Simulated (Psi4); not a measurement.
# SiH3Cl (chlorosilane), step by step, part 1 of 2

We compute a geometry optimisation (singlet SiH3Cl, r2SCAN-3c/def2-mTZVPP), then a single-point energy (doublet SiH3Cl+, U-r2SCAN-3c/def2-mTZVPP), then a structure relaxation (doublet SiH3Cl+, U-r2SCAN-3c/def2-mTZVPP), then the energy (singlet SiH3Cl, r2SCAN-3c/def2-mTZVPP) of ClH3Si. 

The calculation is run with Psi4 1.11.

**Experimental background.**

From NIST CCCBDB, for the gas: dipole moment 1.31 D.

The results are compared with them further down.

**1. The molecule**

The species is SiH3Cl (5 atoms), meant as a singlet with charge 0. As SMILES, `[SiH3]Cl`. All atoms were displaced at random from a relaxed shape. The run starts from this shape.

Bond lengths: Si1–Cl2 2.047 Å, Si1–H3 1.496 Å, Si1–H4 1.576 Å, Si1–H5 1.543 Å. Angles: Cl2–Si1–H3 108.1°, Cl2–Si1–H4 114.6°, Cl2–Si1–H5 111.2°, H3–Si1–H4 105.7°, H3–Si1–H5 107.8°, H4–Si1–H5 109.1°.

**2. A geometry optimisation at r2SCAN-3c/def2-mTZVPP (density fitting) (run 1)**

File run.py:

```python
import psi4

psi4.set_memory('1600 MB')
psi4.set_num_threads(1)
psi4.core.set_output_file('clh3si.out', False)

m = psi4.geometry("""
0 1
Si
Cl 1 2.046964
H 1 1.496208 2 108.1112
H 1 1.575906 3 105.654 2 123.07542
H 1 1.542766 3 107.81057 4 116.60599
""")

result, w = psi4.optimize('r2scan-3c', return_wfn=True)
print(f'r2scan-3c energy: {result:.10f} Eh')
print(m.to_string(dtype='xyz', units='Angstrom'))
```

Launch:

```bash
$ python run.py
```

clh3si.out, shortened:

```text
[...]
  Running in c1 symmetry.
[...]
  Nuclear repulsion =   85.702641345996284
[...]
  Multiplicity = 1
[...]
  Nalpha       = 17
  Nbeta        = 17
[...]
    Number of basis functions: 69
[...]
   @DF-RKS iter   1:  -751.43546972396064   -2.69677e-01   4.43595e-03 DIIS/ADIIS
[...]
   @DF-RKS iter   7:  -751.48518777947845   -2.27374e-13   1.26446e-09 DIIS
[...]
    Orbital Energies [Eh]
    ---------------------
    Doubly Occupied:
       1A   -101.212431     2A    -65.884999     3A     -9.368671
       4A     -7.112265     5A     -7.105572     6A     -7.105570
       7A     -5.244486     8A     -3.589024     9A     -3.584867
      10A     -3.584861    11A     -0.789450    12A     -0.518631
      13A     -0.370686    14A     -0.358400    15A     -0.358283
      16A     -0.292209    17A     -0.292189
[...]
  @DF-RKS Final Energy:  -751.48518777947845
   => Energetics <=
    Nuclear Repulsion Energy =             85.6711927539884073
    One-Electron Energy =               -1208.8764936496140763
    Two-Electron Energy =                 421.9422846198488628
    DFT Exchange-Correlation Energy =     -50.2241734051863631
    Empirical Dispersion Energy =           0.0020019014847058
    VV10 Nonlocal Energy =                  0.0000000000000000
    Total Energy =                       -751.4851877794784514
[...]
 Multipole Moments:
 ------------------------------------------------------------------------------------
     Multipole            Electronic (a.u.)      Nuclear  (a.u.)        Total (a.u.)
 ------------------------------------------------------------------------------------
 L = 1.  Multiply by 2.5417464519 to convert [e a0] to [Debye]
 Dipole X            :          0.0000852           -0.0000507            0.0000346
 Dipole Y            :          0.0014539           -0.0010052            0.0004486
 Dipole Z            :          4.7208497           -5.2881105           -0.5672607
 Magnitude           :                                                    0.5672609
[...]
  -Total Gradient:
     Atom            X                  Y                   Z
    ------   -----------------  -----------------  -----------------
       1        0.000038072976     0.000078620024    -0.000070447197
       2        0.000022131046     0.000011620096    -0.000154334090
       3       -0.000013342753    -0.000003002146    -0.000109959899
       4        0.000006095975    -0.000052058432    -0.000183225014
       5       -0.000057175537    -0.000034126757    -0.000132714409
[...]
    Final optimized geometry and variables:
    Molecular point group: c1
    Full point group: C1
    Geometry (in Angstrom), charge = 0, multiplicity = 1:
    SI
    CL            1    2.074693
    H             1    1.479337      2  108.475148
    H             1    1.479499      3  110.439634      2  118.824079
    H             1    1.479308      3  110.477759      4  122.386410
[...]
```

On the terminal:

```text
Some dependencies such as QCElemental have not yet finished migration to pydantic v2. If issues are encountered please downgrade pydantic or upgrade QCElemental as appropriate
	Previous geometry is closer to target in internal coordinates, so using that one.

	Best geometry has RMS(Delta(q)) = 3.07e-04

	Previous geometry is closer to target in internal coordinates, so using that one.

	Best geometry has RMS(Delta(q)) = 7.41e-06

	Previous geometry is closer to target in internal coordinates, so using that one.

	Best geometry has RMS(Delta(q)) = 1.01e-07

Optimizer: Optimization complete!
r2scan-3c energy: -751.4851877795 Eh
5
0 1 ClH3Si
Si                    0.000000852624     0.000016910408    -1.078238876619
Cl                    0.000000852624     0.000016910408     0.996454416850
H                     0.000000852624     1.403111047180    -1.547030975475
H                    -1.214586970913    -0.701834046294    -1.548451365304
H                     1.214532865921    -0.702333175097    -1.547246029289
```

It took 24 s on 1 thread of Intel Xeon 6975P-C (Granite Rapids), shared host; peak memory 0.72 GiB.

Steps, from the record of the run:

| step | energy from the first frame kept (eV) | largest force (eV/Å) |
| --- | --- | --- |
| 0 | 0.0000 | 1.8509 |
| 1 | -0.1302 | 0.6510 |
| 2 | -0.1427 | 0.3738 |
| 3 | -0.1491 | 0.0866 |
| 4 | -0.1495 | 0.0403 |
| 5 | -0.1497 | 0.0098 |

After the run. Bond lengths: Si1–Cl2 2.075 Å, Si1–H3 1.479 Å, Si1–H4 1.479 Å, Si1–H5 1.479 Å. Angles: Cl2–Si1–H3 108.5°, Cl2–Si1–H4 108.5°, Cl2–Si1–H5 108.5°, H3–Si1–H4 110.4°, H3–Si1–H5 110.5°, H4–Si1–H5 110.4°.

**3. The doublet cation: a single-point energy at U-r2SCAN-3c/def2-mTZVPP (density fitting) (run 2)**

File calc.in:

```
memory 1.6 GB

molecule m {
  1 2
  Si
  Cl 1 R2
  H 1 R3 2 A3
  H 1 R4 3 A4 2 D4
  H 1 R5 3 A5 4 D5

  R2 = 2.074694
  R3 = 1.479338
  A3 = 108.47516
  R4 = 1.4795
  A4 = 110.43958
  D4 = 118.82405
  R5 = 1.479308
  A5 = 110.47775
  D5 = 122.3864
  symmetry c1
}

set reference uks

energy('r2scan-3c')
```

Launch:

```bash
$ psi4 -n 1 calc.in calc.out
```

calc.out, shortened:

```text
[...]
  Running in c1 symmetry.
[...]
  Nuclear repulsion =   85.671162649452327
[...]
  Multiplicity = 2
[...]
  Nalpha       = 17
  Nbeta        = 16
[...]
    Number of basis functions: 69
[...]
   @DF-UKS iter   1:  -751.02090444231476    1.64241e-01   3.76224e-03 ADIIS/DIIS
[...]
   @DF-UKS iter  19:  -751.06885533154127   -8.68783e-09   2.12580e-07 DIIS
[...]
   @S^2 Observed:                7.573789401E-01
[...]
    Orbital Energies [Eh]
    ---------------------
    Alpha Occupied:
       1A   -101.537031     2A    -66.141320     3A     -9.687332
       4A     -7.436144     5A     -7.428088     6A     -7.420857
       7A     -5.501492     8A     -3.846261     9A     -3.843607
      10A     -3.839981    11A     -1.093460    12A     -0.780159
      13A     -0.651692    14A     -0.639147    15A     -0.611489
      16A     -0.590436    17A     -0.554735
    Alpha Virtual:
      18A     -0.258751    19A     -0.195139    20A     -0.186310
      21A     -0.156865    22A     -0.061045    23A     -0.053405
      24A     -0.042382    25A     -0.012209    26A     -0.000935
[...]
  @DF-UKS Final Energy:  -751.06885533154127
   => Energetics <=
    Nuclear Repulsion Energy =             85.6711626494523273
    One-Electron Energy =               -1199.3463068078135620
    Two-Electron Energy =                 412.4859145720541278
    DFT Exchange-Correlation Energy =     -49.8817079234411267
    Empirical Dispersion Energy =           0.0020821782070121
    VV10 Nonlocal Energy =                  0.0000000000000000
    Total Energy =                       -751.0688553315412719
[...]
 Multipole Moments:
 ------------------------------------------------------------------------------------
     Multipole            Electronic (a.u.)      Nuclear  (a.u.)        Total (a.u.)
 ------------------------------------------------------------------------------------
 L = 1.  Multiply by 2.5417464519 to convert [e a0] to [Debye]
 Dipole X            :          0.1704030           -0.0000521            0.1703510
 Dipole Y            :         -0.1021613           -0.0010043           -0.1031655
 Dipole Z            :          4.2757361           -5.2881132           -1.0123771
 Magnitude           :                                                    1.0317800
[...]
```

Run time: 12 s. Hardware: 1 thread of Intel Xeon 6975P-C (Granite Rapids), shared host; peak memory 0.69 GiB.

(Continued in part 2 of 2.)
